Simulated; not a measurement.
# C4H8F2: one molecule under many settings

How do the results and run time of C4H8F2 respond when the settings are drawn wide?

Method: the settings change from run to run; program: unnamed code, Gaussian basis.

### Step 1. The geometry

An earlier PBE0-D4 in a triple-zeta def2 set relaxation fixed the geometry.

SMILES `CC(CF)CF`, 14 atoms, charge 0, spin multiplicity 1.

Atoms are counted from 1 here; the program's logs count them from 0.

Bond lengths: C1–C2 1.522 Å, C1–H7 1.092 Å, C1–H8 1.092 Å, C1–H9 1.092 Å, C2–C3 1.514 Å, C2–C5 1.514 Å, C2–H10 1.097 Å, C3–F4 1.385 Å, C3–H11 1.094 Å, C3–H12 1.094 Å, C5–F6 1.387 Å, C5–H13 1.093 Å, C5–H14 1.094 Å. Angles: C2–C1–H7 110.8°, C2–C1–H8 111.2°, C2–C1–H9 110.9°, H7–C1–H8 107.8°, H7–C1–H9 107.7°, H8–C1–H9 108.2°, C1–C2–C3 110.3°, C1–C2–C5 112.0°, C1–C2–H10 109.4°, C3–C2–C5 111.2°, C3–C2–H10 107.5°, C5–C2–H10 106.3°, C2–C3–F4 110.4°, C2–C3–H11 110.9°, C2–C3–H12 110.8°, F4–C3–H11 107.8°, F4–C3–H12 107.7°, H11–C3–H12 109.2° and more.

### Step 2. r2SCAN50/cc-pVTZ-DK

Set apart from the defaults: charge +1, multiplicity 2, atoms shaken by 0.03 Å.

File in.yaml:

```yaml
crystal:
  periodic: [false, false, false]
  atoms:
    - {symbol: C, position_ang: [-0.506892, -1.074424, -0.826474]}
    - {symbol: C, position_ang: [-0.269046, -0.098751, 0.273841]}
    - {symbol: C, position_ang: [1.177232, -0.321089, 0.721043]}
    - {symbol: F, position_ang: [1.376449, 0.455501, 1.871125]}
    - {symbol: C, position_ang: [-0.521707, 1.346651, 0.003138]}
    - {symbol: F, position_ang: [0.179646, 1.715963, -1.071518]}
    - {symbol: H, position_ang: [-1.591379, -0.924408, -1.207336]}
    - {symbol: H, position_ang: [-0.320154, -2.048477, -0.657226]}
    - {symbol: H, position_ang: [0.104483, -0.770435, -1.721146]}
    - {symbol: H, position_ang: [-0.830165, -0.395216, 1.090349]}
    - {symbol: H, position_ang: [1.854114, 0.057082, -0.030005]}
    - {symbol: H, position_ang: [1.421392, -1.343036, 0.930960]}
    - {symbol: H, position_ang: [-0.346116, 1.963838, 0.820631]}
    - {symbol: H, position_ang: [-1.653319, 1.433260, -0.243920]}
basis:
  gaussian: {orbitals: cc-pVTZ-DK}
total_charge: 1
magnetization: {spin_polarized: true, initial_magnetization: 1}
hamiltonian: {xc: {name: r2SCAN50}}
output: {forces: true}
```

Launch:

```console
$ dft run in.yaml --threads 4 --pin off --events-out ev --progress --plain --max-ram 11315MiB
```

Log:

```text
Functional definition: r2SCAN50
  name "r2SCAN50"
  cite "Bursch, Neugebauer, Ehlert & Grimme, J. Chem. Phys. 156, 134105 (2022) doi:10.1063/5.0086040"
  cite "Furness, Kaplan, Ning, Perdew & Sun, J. Phys. Chem. Lett. 11, 8208 (2020) doi:10.1021/acs.jpclett.0c02405"
  cite "Furness, Kaplan, Ning, Perdew & Sun, J. Phys. Chem. Lett. 11, 9248 (2020) doi:10.1021/acs.jpclett.0c03077"
  parent r2scan
  parameter a = 0.5
  parameter k0 = 0.174
  parameter k1 = 0.065
  parameter a1 = 4.9479
  exchange = (1 - a)*r2scan_x(k0 = k0, k1 = k1, a1 = a1) + a*exact_x
  correlation = r2scan_c
1606 factors; their error is unknown
mean field evaluation 1: about -9696.0747 eV, gradient 4.3e1 eV
mean field evaluation 2: about -9697.8437 eV, gradient 3.9e1 eV
mean field evaluation 4: about -9703.3185 eV, gradient 3.0e0 eV
mean field evaluation 8: about -9703.3909 eV, gradient 1.8e-1 eV
mean field evaluation 16: about -9703.4066 eV, gradient 6.7e-3 eV
mean field evaluation 32: about -9703.4066 eV, gradient 3.8e-5 eV
mean field -9703.40655536 eV, -356.5936137043 hartree, gradient 2.1e-5 eV, S^2 0.758318; 4 other end points of the search recorded, 0 dependent functions left out
the calculation of the forces begins
reference -9703.40656214 eV, -356.5936139534 hartree; 25, 24 occupied and 267, 268 virtual orbitals, 1606 factors
Total energy: -9703.40656214 eV, -356.5936139534 hartree
Relativity: scalar
Atom 0 at    -0.506892    -1.074424    -0.826474 Å, force     0.085612     3.869216    -3.491796 eV/Å
Atom 1 at    -0.269046    -0.098751     0.273841 Å, force    -3.777828     0.257103    -1.488337 eV/Å
Atom 2 at     1.177232    -0.321089     0.721043 Å, force     4.549290     2.008197     2.962691 eV/Å
Atom 3 at     1.376449     0.455501     1.871125 Å, force    -0.801420    -1.960490    -2.490426 eV/Å
Atom 4 at    -0.521707     1.346651     0.003138 Å, force    -0.329045    -1.124134    -1.891692 eV/Å
Atom 5 at     0.179646     1.715963    -1.071518 Å, force    -0.227669     0.313185     0.126496 eV/Å
Atom 6 at    -1.591379    -0.924408    -1.207336 Å, force     1.359695    -0.198480     0.977982 eV/Å
Atom 7 at    -0.320154    -2.048477    -0.657226 Å, force     0.277321    -3.071280     1.006813 eV/Å
Atom 8 at     0.104483    -0.770435    -1.721146 Å, force    -0.705892    -0.435337     0.877283 eV/Å
Atom 9 at    -0.830165    -0.395216     1.090349 Å, force    -1.023492    -0.408838     1.899797 eV/Å
Atom 10 at     1.854114     0.057082    -0.030005 Å, force    -0.327397     0.438868    -0.448192 eV/Å
Atom 11 at     1.421392    -1.343036     0.930960 Å, force    -0.735922    -0.458642     0.367522 eV/Å
Atom 12 at    -0.346116     1.963838     0.820631 Å, force     0.380548     1.172245     1.211666 eV/Å
Atom 13 at    -1.653319     1.433260    -0.243920 Å, force     1.276199    -0.401615     0.380192 eV/Å
Dipole moment:    -0.444632    -0.602124    -0.081630 e Å
```

It took 31 s on 4 threads of Arm Neoverse V1, shared host; peak memory 1.2 GiB.

Largest force 5.788 eV/Å, ⟨S²⟩ 0.758.

### Step 3. SVWN5/STO-3G

Options: charge -1, multiplicity 2, atoms shaken by 0.08 Å.

File in.yaml:

```yaml
crystal:
  periodic: [false, false, false]
  atoms:
    - {symbol: C, position_ang: [-0.635051, -1.034401, -0.894227]}
    - {symbol: C, position_ang: [-0.317789, -0.062554, 0.222396]}
    - {symbol: C, position_ang: [1.182002, -0.258704, 0.839843]}
    - {symbol: F, position_ang: [1.290592, 0.403131, 1.857129]}
    - {symbol: C, position_ang: [-0.445098, 1.290771, -0.065568]}
    - {symbol: F, position_ang: [0.185456, 1.665973, -1.216863]}
    - {symbol: H, position_ang: [-1.489966, -0.982631, -1.040945]}
    - {symbol: H, position_ang: [-0.268716, -2.014207, -0.541402]}
    - {symbol: H, position_ang: [0.139712, -0.723258, -1.841483]}
    - {symbol: H, position_ang: [-0.959878, -0.482193, 1.107410]}
    - {symbol: H, position_ang: [1.977749, 0.096560, 0.009606]}
    - {symbol: H, position_ang: [1.418685, -1.317095, 0.849016]}
    - {symbol: H, position_ang: [-0.320429, 1.905435, 0.654619]}
    - {symbol: H, position_ang: [-1.563715, 1.370046, -0.244189]}
basis:
  gaussian: {orbitals: STO-3G}
total_charge: -1
magnetization: {spin_polarized: true, initial_magnetization: 1}
hamiltonian: {xc: {name: SVWN5}}
```

Same command.

Log:

```text
Functional definition: SVWN5
  name "SVWN5"
  cite "Dirac, Proc. Camb. Phil. Soc. 26, 376 (1930) doi:10.1017/S0305004100016108"
  cite "Slater, Phys. Rev. 81, 385 (1951) doi:10.1103/PhysRev.81.385"
  cite "Vosko, Wilk & Nusair, Can. J. Phys. 58, 1200 (1980) doi:10.1139/p80-159"
  exchange = slater_x
  correlation = vwn5_c
553 factors; integrals over basis functions are off by at most 5.8e-5 eV
mean field evaluation 1: about -9485.3893 eV, gradient 2.1e1 eV
mean field evaluation 2: about -9481.7983 eV, gradient 3.4e1 eV
mean field evaluation 4: about -9489.9237 eV, gradient 6.8e0 eV
mean field evaluation 8: about -9490.4922 eV, gradient 2.7e-1 eV
mean field evaluation 16: about -9490.3914 eV, gradient 6.1e-4 eV
mean field evaluation 32: about -9488.8195 eV, gradient 3.3e0 eV
mean field -9490.39142446 eV, -348.7654520304 hartree, gradient 2.7e-5 eV, S^2 0.750720; 3 other end points of the search recorded, 0 dependent functions left out
reference -9490.39144353 eV, -348.7654527313 hartree; 26, 25 occupied and 12, 13 virtual orbitals, 553 factors
Total energy: -9490.39144353 eV, -348.7654527313 hartree
```

Wall time 0.85 s (4 threads of Arm Neoverse V1, shared host); peak memory 0.53 GiB.

⟨S²⟩ 0.751.

### Step 4. BHLYP/cc-pVTZ

This run has D4 dispersion.

File in.yaml:

```yaml
crystal:
  periodic: [false, false, false]
  atoms:
    - {symbol: C, position_ang: [-0.541498, -1.044867, -0.879613]}
    - {symbol: C, position_ang: [-0.253031, -0.125206, 0.297920]}
    - {symbol: C, position_ang: [1.182567, -0.285556, 0.750219]}
    - {symbol: F, position_ang: [1.412192, 0.453492, 1.898979]}
    - {symbol: C, position_ang: [-0.568457, 1.320073, -0.022073]}
    - {symbol: F, position_ang: [0.181756, 1.748066, -1.107698]}
    - {symbol: H, position_ang: [-1.586671, -0.965989, -1.186026]}
    - {symbol: H, position_ang: [-0.345788, -2.088461, -0.623416]}
    - {symbol: H, position_ang: [0.077694, -0.783132, -1.740087]}
    - {symbol: H, position_ang: [-0.897376, -0.401381, 1.142181]}
    - {symbol: H, position_ang: [1.876397, 0.067413, -0.018446]}
    - {symbol: H, position_ang: [1.402572, -1.332454, 0.979061]}
    - {symbol: H, position_ang: [-0.329077, 1.970846, 0.822358]}
    - {symbol: H, position_ang: [-1.624279, 1.437855, -0.284558]}
basis:
  gaussian: {orbitals: cc-pVTZ}
hamiltonian: {xc: {name: BHLYP}, dispersion: d4}
```

Same command.

Log:

```text
Functional definition: BHLYP
  name "BHLYP"
  cite "Becke, J. Chem. Phys. 98, 1372 (1993) doi:10.1063/1.464304"
  cite "Becke, Phys. Rev. A 38, 3098 (1988) doi:10.1103/PhysRevA.38.3098"
  cite "Lee, Yang & Parr, Phys. Rev. B 37, 785 (1988) doi:10.1103/PhysRevB.37.785"
  parameter a = 0.5
  exchange = (1 - a)*b88_x + a*exact_x
  correlation = lyp_c
1602 factors; their error is unknown
mean field evaluation 1: about -9706.6386 eV, gradient 4.7e1 eV
mean field evaluation 2: about -9708.3032 eV, gradient 3.8e1 eV
mean field evaluation 4: about -9711.2181 eV, gradient 1.3e0 eV
mean field evaluation 8: about -9711.2354 eV, gradient 4.5e-2 eV
mean field -9711.23542417 eV, -356.8813193263 hartree, gradient 8.7e-5 eV, S^2 0.000000; 0 other end points of the search recorded, 0 dependent functions left out
reference -9711.23559414 eV, -356.8813255727 hartree; 25, 25 occupied and 267, 267 virtual orbitals, 1602 factors
Total energy: -9711.50185773 eV, -356.8911105792 hartree
```

It took 3.4 s on 4 threads of Arm Neoverse V1, shared host; peak memory 0.63 GiB.

### Step 5. PBE/6-31++G**

Changes to in.yaml since step 4:

```diff
@@ -18,3 +18,3 @@
 basis:
-  gaussian: {orbitals: cc-pVTZ}
-hamiltonian: {xc: {name: BHLYP}, dispersion: d4}
+  gaussian: {orbitals: "6-31++G**"}
+hamiltonian: {xc: {name: PBE}}
```

The command is unchanged.

Log:

```text
Functional definition: PBE
  name "PBE"
  cite "Perdew, Burke & Ernzerhof, Phys. Rev. Lett. 77, 3865 (1996) doi:10.1103/PhysRevLett.77.3865"
  parent pbe
  parameter kappa = 0.804
  parameter beta = 0.06672455060314922
  exchange = pbe_x(kappa = kappa, mu = beta*pi^2/3)
  correlation = pbe_c(beta = beta)
1580 factors; their error is unknown
mean field evaluation 1: about -9686.6133 eV, gradient 7.9e1 eV
mean field evaluation 2: about -9657.9827 eV, gradient 1.3e2 eV
mean field evaluation 4: about -9701.6896 eV, gradient 1.1e1 eV
mean field evaluation 8: about -9701.9080 eV, gradient 1.5e-1 eV
mean field evaluation 16: about -9701.8134 eV, gradient 7.9e-5 eV
mean field -9701.81338490 eV, -356.5350657697 hartree, gradient 1.9e-5 eV, S^2 0.000000; 0 other end points of the search recorded, 0 dependent functions left out
reference -9701.81347276 eV, -356.5350689986 hartree; 25, 25 occupied and 137, 137 virtual orbitals, 1580 factors
Total energy: -9701.81347276 eV, -356.5350689986 hartree
```

Run time: 2.1 s. Hardware: 4 threads of Arm Neoverse V1, shared host; peak memory 0.53 GiB.

### Step 6. RPBE/def2-mTZVPP

Options: unrestricted orbitals.

Changes to in.yaml since step 5:

```diff
@@ -18,3 +18,5 @@
 basis:
-  gaussian: {orbitals: "6-31++G**"}
-hamiltonian: {xc: {name: PBE}}
+  gaussian: {orbitals: def2-mTZVPP}
+magnetization: {spin_polarized: true, initial_magnetization: 0}
+hamiltonian: {xc: {name: RPBE}}
+output: {forces: true}
```

The command is unchanged.

Log:

```text
Functional definition: RPBE
  name "RPBE"
  cite "Hammer, Hansen & Nørskov, Phys. Rev. B 59, 7413 (1999) doi:10.1103/PhysRevB.59.7413"
  cite "Perdew, Burke & Ernzerhof, Phys. Rev. Lett. 77, 3865 (1996) doi:10.1103/PhysRevLett.77.3865"
  parameter kappa = 0.804
  parameter beta = 0.06672455060314922
  exchange = rpbe_x(kappa = kappa, mu = beta*pi^2/3)
  correlation = pbe_c(beta = beta)
1504 factors; their error is unknown
mean field evaluation 1: about -9704.4174 eV, gradient 4.9e1 eV
mean field evaluation 2: about -9689.9689 eV, gradient 7.1e1 eV
mean field evaluation 4: about -9715.3931 eV, gradient 4.8e0 eV
mean field evaluation 8: about -9715.4244 eV, gradient 2.6e-1 eV
mean field evaluation 16: about -9715.4246 eV, gradient 3.9e-5 eV
mean field -9715.42463688 eV, -357.0352700541 hartree, gradient 3.9e-5 eV, S^2 0.000000; 0 other end points of the search recorded, 0 dependent functions left out
the calculation of the forces begins
reference -9715.42467039 eV, -357.0352712854 hartree; 25, 25 occupied and 139, 139 virtual orbitals, 1504 factors
Total energy: -9715.42467039 eV, -357.0352712854 hartree
Atom 0 at    -0.541498    -1.044867    -0.879613 Å, force    -0.082222    -0.186174    -0.187701 eV/Å
Atom 1 at    -0.253031    -0.125206     0.297920 Å, force    -0.162384    -0.110356     0.123291 eV/Å
Atom 2 at     1.182567    -0.285556     0.750219 Å, force     0.132039    -0.389421    -0.430420 eV/Å
Atom 3 at     1.412192     0.453492     1.898979 Å, force     0.263275     0.565127     0.949140 eV/Å
Atom 4 at    -0.568457     1.320073    -0.022073 Å, force    -0.430012     0.034253     0.458784 eV/Å
Atom 5 at     0.181756     1.748066    -1.107698 Å, force     0.558360     0.437074    -0.866937 eV/Å
Atom 6 at    -1.586671    -0.965989    -1.186026 Å, force    -0.282379    -0.002420    -0.105118 eV/Å
Atom 7 at    -0.345788    -2.088461    -0.623416 Å, force     0.036942    -0.296127     0.043084 eV/Å
Atom 8 at     0.077694    -0.783132    -1.740087 Å, force     0.149531     0.033399    -0.247784 eV/Å
Atom 9 at    -0.897376    -0.401381     1.142181 Å, force    -0.186395    -0.091658     0.231024 eV/Å
Atom 10 at     1.876397     0.067413    -0.018446 Å, force     0.225211     0.068042    -0.229826 eV/Å
Atom 11 at     1.402572    -1.332454     0.979061 Å, force     0.082665    -0.325664     0.053311 eV/Å
Atom 12 at    -0.329077     1.970846     0.822358 Å, force     0.030022     0.210882     0.260087 eV/Å
Atom 13 at    -1.624279     1.437855    -0.284558 Å, force    -0.334653     0.053044    -0.050935 eV/Å
Dipole moment:    -0.276049    -0.323602    -0.035697 e Å
```

Wall time 2.8 s (4 threads of Arm Neoverse V1, shared host); peak memory 0.53 GiB.

Largest force 1.136 eV/Å, dipole 2.05 D, ⟨S²⟩ 0.000.

[end of part 1 of 2]
